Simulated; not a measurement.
**CHBCl (sextet): correlated methods under varied settings**

What do other methods and options give for CHBCl (sextet) at this geometry, and how long do they take?

Computed with an electronic-structure code, Gaussian basis. Level: the settings change from run to run.

26 further runs of the same task are left out: 9 that didn't finish, 17 set aside as unsound or not needed.

### Step 1. What is computed

The geometry is a PBE0/def2-TZVP stationary point (not a proven minimum) of the parent state, kept for this charge and spin.

4 atoms, charge 0, spin multiplicity 6.

Atoms are counted from 1 here; the program's logs count them from 0.

Bond lengths: B1–C2 1.477 Å, C2–Cl3 1.724 Å, C2–H4 1.088 Å. Angles: B1–C2–Cl3 123.8°, B1–C2–H4 126.9°, Cl3–C2–H4 109.3°.

### Step 2. BCCD(T)/6-31G*

The input, in.yaml:

```yaml
crystal:
  periodic: [false, false, false]
  atoms:
    - {symbol: B, position_ang: [0.000000, -0.449484, 1.928752]}
    - {symbol: C, position_ang: [0.000000, 0.465571, 0.769072]}
    - {symbol: Cl, position_ang: [0.000000, -0.064811, -0.871300]}
    - {symbol: H, position_ang: [0.000000, 1.552953, 0.795047]}
basis:
  gaussian: {orbitals: "6-31G*"}
magnetization: {spin_polarized: true, initial_magnetization: 5}
hamiltonian: {xc: {name: PBE}}
correlation: {method: bccd_t, electrons: outside_noble_gas}
accuracy: high
output: {forces: true}
```

On the command line:

```sh
dft run in.yaml --threads 1 --pin off --events-out ev --progress --plain --max-ram 2393MiB
```

The program printed:

```text
Functional definition: PBE
  name "PBE"
  cite "Perdew, Burke & Ernzerhof, Phys. Rev. Lett. 77, 3865 (1996) doi:10.1103/PhysRevLett.77.3865"
  parent pbe
  parameter kappa = 0.804
  parameter beta = 0.06672455060314922
  exchange = pbe_x(kappa = kappa, mu = beta*pi^2/3)
  correlation = pbe_c(beta = beta)
1053 factors; integrals over basis functions are off by at most 3.3e-9 eV
mean field evaluation 1: about -14218.5487 eV, gradient 4.5e1 eV
mean field evaluation 2: about -14218.5414 eV, gradient 4.5e1 eV
mean field evaluation 4: about -14228.9397 eV, gradient 2.0e1 eV
mean field evaluation 8: about -14231.2117 eV, gradient 4.4e-1 eV
mean field evaluation 16: about -14231.2121 eV, gradient 1.8e-4 eV
mean field evaluation 32: about -14228.4123 eV, gradient 5.2e0 eV
mean field evaluation 64: about -14229.2549 eV, gradient 2.9e-7 eV
mean field evaluation 96: about -14231.1784 eV, gradient 1.2e0 eV
mean field evaluation 128: about -14230.7114 eV, gradient 2.7e0 eV
mean field evaluation 160: about -14225.7585 eV, gradient 2.6e1 eV
mean field evaluation 192: about -14229.7214 eV, gradient 2.4e-1 eV
mean field -14231.21207082 eV, -522.9873973407 hartree, gradient 3.0e-8 eV, S^2 8.752769; 12 other end points of the search recorded, 0 dependent functions left out
7 core orbitals not correlated: weight in the atoms' cores, before any rotation towards them, 1.000 or more for the frozen orbitals, at most 0.000 for the correlated occupied ones
reference -14208.76265743 eV, -522.1623966155 hartree; 10, 5 occupied and 34, 39 virtual orbitals, 1053 factors
second order -7.88873745 eV of doubles, -0.40179797 eV of singles
cycle   1  -8.45043597 eV  change   -1.6e-1 eV  update   7.6e-2
cycle   2  -8.65583155 eV  change   -2.1e-1 eV  update   3.3e-2
cycle   3  -8.73968128 eV  change   -8.4e-2 eV  update   1.4e-2
cycle   4  -8.74167140 eV  change   -2.0e-3 eV  update   7.2e-3
cycle   5  -8.73961397 eV  change    2.1e-3 eV  update   3.3e-3
cycle   6  -8.73864957 eV  change    9.6e-4 eV  update   1.4e-3
cycle   7  -8.73881969 eV  change   -1.7e-4 eV  update   5.8e-4
cycle   8  -8.73880162 eV  change    1.8e-5 eV  update   2.5e-4
cycle   9  -8.73875074 eV  change    5.1e-5 eV  update   1.5e-4
cycle  10  -8.73875603 eV  change   -5.3e-6 eV  update   8.9e-5
cycle  11  -8.73880385 eV  change   -4.8e-5 eV  update   5.2e-5
cycle  12  -8.73880309 eV  change    7.6e-7 eV  update   2.6e-5
cycle  13  -8.73880944 eV  change   -6.3e-6 eV  update   1.3e-5
cycle  14  -8.73880538 eV  change    4.1e-6 eV  update   6.2e-6
cycle  15  -8.73880488 eV  change    4.9e-7 eV  update   3.8e-6
cycle  16  -8.73880486 eV  change    1.8e-8 eV  update   2.1e-6
cycle  17  -8.73880455 eV  change    3.1e-7 eV  update   9.3e-7
cycle  18  -8.73880448 eV  change    7.7e-8 eV  update   4.1e-7
cycle  19  -8.73880459 eV  change   -1.1e-7 eV  update   1.7e-7
cycle  20  -8.73880458 eV  change    1.4e-8 eV  update   6.9e-8
cycle  21  -8.73880458 eV  change   -4.7e-9 eV  update   4.1e-8
cycle  22  -8.73880456 eV  change    1.8e-8 eV  update   2.7e-8
cycle  23  -8.73880462 eV  change   -5.7e-8 eV  update   9.5e-8
cycle  24  -8.73880461 eV  change    1.4e-8 eV  update   2.9e-8
cycle  25  -8.73880461 eV  change   -3.1e-9 eV  update   1.0e-8
cycle  26  -8.73880461 eV  change    1.5e-9 eV  update   4.7e-9
cycle  27  -8.73880461 eV  change   7.0e-10 eV  update   2.1e-9
cycle  28  -8.73880461 eV  change   4.8e-10 eV  update  9.8e-10
perturbative correction -0.29518917 eV, -0.0108480019 hartree
the calculation of the forces begins
Total energy: -14217.79665121 eV, -522.4943897633 hartree
Atom 0 at     0.000000    -0.449484     1.928752 Å, force    -0.000000    -3.166842     3.710929 eV/Å
Atom 1 at     0.000000     0.465571     0.769072 Å, force    -0.000000     3.131355    -1.979355 eV/Å
Atom 2 at     0.000000    -0.064811    -0.871300 Å, force    -0.000000    -0.561079    -1.571266 eV/Å
Atom 3 at     0.000000     1.552953     0.795047 Å, force     0.000000     0.596566    -0.160308 eV/Å
Dipole moment:     0.000000     0.483047    -1.073105 e Å
```

Wall time 34 s (1 thread of Intel Xeon Platinum 8488C, shared host); peak memory 0.46 GiB.

From the report: ⟨S²⟩ of the determinant 8.753 (pure sextet: 8.75); correlation -9.0340 eV; largest double amplitude 0.05.

### Step 3. CASSCF(9,9)/STO-3G

Changes to in.yaml since step 2:

```diff
@@ -8,6 +8,5 @@
 basis:
-  gaussian: {orbitals: "6-31G*"}
-magnetization: {spin_polarized: true, initial_magnetization: 5}
-hamiltonian: {xc: {name: PBE}}
-correlation: {method: bccd_t, electrons: outside_noble_gas}
+  gaussian: {orbitals: STO-3G}
+magnetization: {spin_polarized: false, initial_magnetization: 5}
+correlation: {active_space: {window: {electrons: 9, orbitals: 9}}}
 accuracy: high
```

Launched as before.

The program printed:

```text
Functional definition: HF
  name "HF"
  cite "Fock, Z. Phys. 61, 126 (1930) doi:10.1007/BF01340294"
  parent pbe
  exchange = exact_x
  correlation = 0
353 factors; integrals over basis functions are off by at most 2.3e-8 eV
mean field evaluation 1: about -14048.9598 eV, gradient 1.7e1 eV
mean field evaluation 2: about -14049.0761 eV, gradient 1.7e1 eV
mean field evaluation 4: about -14052.0808 eV, gradient 2.2e0 eV
mean field evaluation 8: about -14052.2669 eV, gradient 4.8e-1 eV
mean field evaluation 16: about -14052.3043 eV, gradient 9.4e-5 eV
mean field evaluation 32: about -14050.6305 eV, gradient 4.4e-1 eV
mean field evaluation 64: about -14051.3075 eV, gradient 8.9e-2 eV
mean field -14052.30424997 eV, -516.4126561926 hartree, gradient 1.3e-8 eV, S^2 8.750000; 8 other end points of the search recorded, 0 dependent functions left out
reference -14052.30424997 eV, -516.4126561926 hartree; 17, 12 occupied and 3, 8 virtual orbitals, 353 factors
state -14053.57852048 eV, -516.4594847700 hartree
the calculation of the forces begins
Total energy: -14053.57852048 eV, -516.4594847700 hartree
Atom 0 at     0.000000    -0.449484     1.928752 Å, force    -0.000000    -4.587068     5.644810 eV/Å
Atom 1 at     0.000000     0.465571     0.769072 Å, force    -0.000000     6.316710    -0.366317 eV/Å
Atom 2 at     0.000000    -0.064811    -0.871300 Å, force     0.000000    -1.974002    -5.458129 eV/Å
Atom 3 at     0.000000     1.552953     0.795047 Å, force     0.000000     0.244361     0.179636 eV/Å
Dipole moment:    -0.000000     0.390086    -0.608652 e Å
```

It took 3.3 s on 1 thread of Intel Xeon Platinum 8488C, shared host.

From the report: 1,296 determinants; active occupations 1.97, 1.95, 1.03, 1.00, 1.00, 1.00, 0.98, 0.05, 0.01.

### Step 4. CCSD(T) on UHF/cc-pVDZ

Changes to in.yaml since step 3:

```diff
@@ -8,5 +8,5 @@
 basis:
-  gaussian: {orbitals: STO-3G}
-magnetization: {spin_polarized: false, initial_magnetization: 5}
-correlation: {active_space: {window: {electrons: 9, orbitals: 9}}}
+  gaussian: {orbitals: cc-pVDZ}
+magnetization: {spin_polarized: true, initial_magnetization: 5}
+correlation: {method: ccsd_t, electrons: outside_noble_gas}
 accuracy: high
```

The command is unchanged.

The program printed:

```text
Functional definition: HF
  name "HF"
  cite "Fock, Z. Phys. 61, 126 (1930) doi:10.1007/BF01340294"
  parent pbe
  exchange = exact_x
  correlation = 0
1129 factors; integrals over basis functions are off by at most 4.0e-9 eV
mean field evaluation 1: about -14205.7897 eV, gradient 2.1e1 eV
mean field evaluation 2: about -14205.9328 eV, gradient 2.1e1 eV
mean field evaluation 4: about -14210.2689 eV, gradient 4.0e0 eV
mean field evaluation 8: about -14210.7299 eV, gradient 4.9e-1 eV
mean field evaluation 16: about -14210.7430 eV, gradient 2.9e-6 eV
mean field evaluation 32: about -14208.3570 eV, gradient 1.2e1 eV
mean field evaluation 64: about -14210.7408 eV, gradient 1.6e-1 eV
mean field evaluation 96: about -14209.9771 eV, gradient 3.4e-3 eV
mean field evaluation 128: about -14209.5547 eV, gradient 4.2e0 eV
mean field evaluation 160: about -14208.3982 eV, gradient 4.8e0 eV
mean field evaluation 192: about -14207.3991 eV, gradient 6.4e0 eV
mean field evaluation 224: about -14207.4168 eV, gradient 6.6e-1 eV
mean field evaluation 256: about -14207.3024 eV, gradient 2.7e-3 eV
mean field evaluation 288: about -14209.8522 eV, gradient 1.2e-2 eV
mean field evaluation 320: about -14209.9771 eV, gradient 3.0e-2 eV
mean field evaluation 352: about -14206.6981 eV, gradient 1.1e1 eV
mean field evaluation 384: about -14206.8585 eV, gradient 2.8e0 eV
mean field evaluation 416: about -14209.8521 eV, gradient 1.7e-2 eV
mean field evaluation 448: about -14203.1551 eV, gradient 1.6e1 eV
mean field evaluation 480: about -14206.5178 eV, gradient 3.5e0 eV
mean field evaluation 512: about -14208.1160 eV, gradient 3.6e-2 eV
mean field evaluation 544: about -14203.7499 eV, gradient 6.6e-1 eV
mean field evaluation 576: about -14209.9765 eV, gradient 1.1e-1 eV
mean field evaluation 608: about -14207.6476 eV, gradient 6.9e0 eV
mean field evaluation 640: about -14208.2954 eV, gradient 5.0e0 eV
mean field -14210.74299552 eV, -522.2351726978 hartree, gradient 2.1e-8 eV, S^2 8.766332; 16 other end points of the search recorded, 0 dependent functions left out
determinant -14210.74299552 eV, -522.2351726978 hartree, with singles and doubles -14218.96619416 eV, -522.5373696740 hartree
determinant -14209.97713475 eV, -522.2070278335 hartree, with singles and doubles -14217.86927601 eV, -522.4970586756 hartree
determinant -14209.85216149 eV, -522.2024351509 hartree, with singles and doubles -14218.00416086 eV, -522.5020156022 hartree
determinant -14209.10909775 eV, -522.1751280622 hartree, with singles and doubles -14217.04492684 eV, -522.4667644021 hartree
determinant -14208.11616684 eV, -522.1386385243 hartree, with singles and doubles -14216.27298159 eV, -522.4383959375 hartree
determinant -14207.42629542 eV, -522.1132862174 hartree, with singles and doubles -14215.61080812 eV, -522.4140615113 hartree
determinant -14207.30236321 eV, -522.1087317925 hartree, with singles and doubles -14215.28464688 eV, -522.4020753067 hartree
7 core orbitals not correlated: weight in the atoms' cores, before any rotation towards them, 1.000 or more for the frozen orbitals, at most 0.000 for the correlated occupied ones
reference -14210.74299552 eV, -522.2351726978 hartree; 10, 5 occupied and 34, 39 virtual orbitals, 1129 factors
second order -7.15399266 eV of doubles, -0.00000000 eV of singles
cycle   1  -8.22335895 eV  change   -1.6e-4 eV  update   2.8e-3
cycle   2  -8.22523558 eV  change   -1.9e-3 eV  update   2.2e-3
cycle   3  -8.22469501 eV  change    5.4e-4 eV  update   1.1e-3
cycle   4  -8.22546940 eV  change   -7.7e-4 eV  update   6.1e-4
cycle   5  -8.22649930 eV  change   -1.0e-3 eV  update   2.0e-4
cycle   6  -8.22663717 eV  change   -1.4e-4 eV  update   8.8e-5
cycle   7  -8.22651372 eV  change    1.2e-4 eV  update   5.3e-5
cycle   8  -8.22650030 eV  change    1.3e-5 eV  update   2.4e-5
cycle   9  -8.22650078 eV  change   -4.8e-7 eV  update   1.3e-5
cycle  10  -8.22650244 eV  change   -1.7e-6 eV  update   4.2e-6
cycle  11  -8.22649859 eV  change    3.8e-6 eV  update   1.9e-6
cycle  12  -8.22649787 eV  change    7.2e-7 eV  update   5.5e-7
cycle  13  -8.22649763 eV  change    2.3e-7 eV  update   2.0e-7
cycle  14  -8.22649765 eV  change   -1.6e-8 eV  update   9.2e-8
cycle  15  -8.22649765 eV  change   -1.9e-9 eV  update   4.8e-8
cycle  16  -8.22649764 eV  change    1.6e-8 eV  update   2.8e-8
cycle  17  -8.22649752 eV  change    1.1e-7 eV  update   8.7e-8
cycle  18  -8.22649749 eV  change    3.2e-8 eV  update   2.5e-8
cycle  19  -8.22649748 eV  change    7.6e-9 eV  update   8.6e-9
cycle  20  -8.22649748 eV  change    3.0e-9 eV  update   3.9e-9
cycle  21  -8.22649748 eV  change   5.7e-10 eV  update   2.0e-9
cycle  22  -8.22649748 eV  change  -3.4e-10 eV  update  9.0e-10
perturbative correction -0.26337479 eV, -0.0096788450 hartree
the calculation of the forces begins
mean field evaluation 672: about -14210.7430 eV, gradient 2.1e-8 eV
Total energy: -14219.23286779 eV, -522.5471697490 hartree
Atom 0 at     0.000000    -0.449484     1.928752 Å, force    -0.000000    -3.387726     3.960238 eV/Å
Atom 1 at     0.000000     0.465571     0.769072 Å, force     0.000000     2.945977    -2.173589 eV/Å
Atom 2 at     0.000000    -0.064811    -0.871300 Å, force    -0.000000    -0.500354    -1.534936 eV/Å
Atom 3 at     0.000000     1.552953     0.795047 Å, force    -0.000000     0.942103    -0.251712 eV/Å
Dipole moment:     0.000000     0.497516    -1.170795 e Å
```

Wall time 23 s (1 thread of Intel Xeon Platinum 8488C, shared host); peak memory 0.34 GiB.

From the report: ⟨S²⟩ of the determinant 8.766 (pure sextet: 8.75); correlation -8.4899 eV; T1 0.037; largest double amplitude 0.04.

### Step 5. CISD/def2-mTZVP

Changes to in.yaml since step 4:

```diff
@@ -8,6 +8,5 @@
 basis:
-  gaussian: {orbitals: cc-pVDZ}
-magnetization: {spin_polarized: true, initial_magnetization: 5}
-correlation: {method: ccsd_t, electrons: outside_noble_gas}
-accuracy: high
+  gaussian: {orbitals: def2-mTZVP}
+magnetization: {spin_polarized: false, initial_magnetization: 5}
+correlation: {active_space: {ras: {orbitals: [5, 5, 46], electrons: 15, max_holes: 2, max_particles: 2}, fixed_orbitals: true}}
 output: {forces: true}
```

Same command.

The program printed:

```text
Functional definition: HF
  name "HF"
  cite "Fock, Z. Phys. 61, 126 (1930) doi:10.1007/BF01340294"
  parent pbe
  exchange = exact_x
  correlation = 0
571 factors; integrals over basis functions are off by at most 1.3e-3 eV
mean field evaluation 1: about -14206.7181 eV, gradient 2.4e1 eV
mean field evaluation 2: about -14206.7258 eV, gradient 2.4e1 eV
mean field evaluation 4: about -14210.6523 eV, gradient 5.0e0 eV
mean field evaluation 8: about -14210.9395 eV, gradient 1.0e-1 eV
mean field evaluation 16: about -14210.0197 eV, gradient 5.1e0 eV
mean field evaluation 32: about -14210.8742 eV, gradient 1.4e0 eV
mean field evaluation 64: about -14210.0569 eV, gradient 9.3e-1 eV
mean field -14210.94010635 eV, -522.2424163871 hartree, gradient 1.2e-6 eV, S^2 8.750000; 10 other end points of the search recorded, 0 dependent functions left out
reference -14210.94010635 eV, -522.2424163871 hartree; 17, 12 occupied and 46, 51 virtual orbitals, 571 factors
state -14218.68409994 eV, -522.5270029026 hartree
the calculation of the forces begins
Total energy: -14218.68409994 eV, -522.5270029026 hartree
Atom 0 at     0.000000    -0.449484     1.928752 Å, force    -0.000000    -2.743606     3.036066 eV/Å
Atom 1 at     0.000000     0.465571     0.769072 Å, force     0.000000     3.113298    -0.875026 eV/Å
Atom 2 at     0.000000    -0.064811    -0.871300 Å, force     0.000000    -0.572774    -1.787142 eV/Å
Atom 3 at     0.000000     1.552953     0.795047 Å, force    -0.000000     0.203082    -0.373898 eV/Å
Dipole moment:    -0.000000     0.524997    -1.252631 e Å
```

It took 88 s on 1 thread of Intel Xeon Platinum 8488C, shared host; peak memory 0.52 GiB.

From the report: 1,340,310 determinants.

### Step 6. All runs side by side

Where basis and cores are those of an earlier UCCSDT(Q)/cc-pVDZ run (-14219.2920 eV), and the state is the same kind, the miss against it is given.

| level | correlated | functions | energy (eV) | from UCCSDT(Q) (meV) | time |
| --- | --- | --- | --- | --- | --- |
| BCCD(T)/6-31G* (on PBE orbitals) | outside noble gas | 51 | -14217.7967 |  | 34 s |
| CASSCF(9,9)/STO-3G |  | 20 | -14053.5785 |  | 3.3 s |
| CCSD(T) on UHF/cc-pVDZ | outside noble gas | 51 | -14219.2329 | 59.1 | 23 s |
| CISD/def2-mTZVP | outside noble gas | 63 | -14218.6841 |  | 88 s |

### Step 7. Outcome

| quantity | value |
| --- | --- |
| runs | 4 |
| quickest | CASSCF(9,9)/STO-3G, 3.3 s |
| slowest | CISD/def2-mTZVP, 88 s |

Total energies in different bases, with other cores or another treatment of relativity can't be set against each other. CISD/def2-mTZVP took 27 times as long as CASSCF(9,9)/STO-3G; the jobs differ in more than the method.
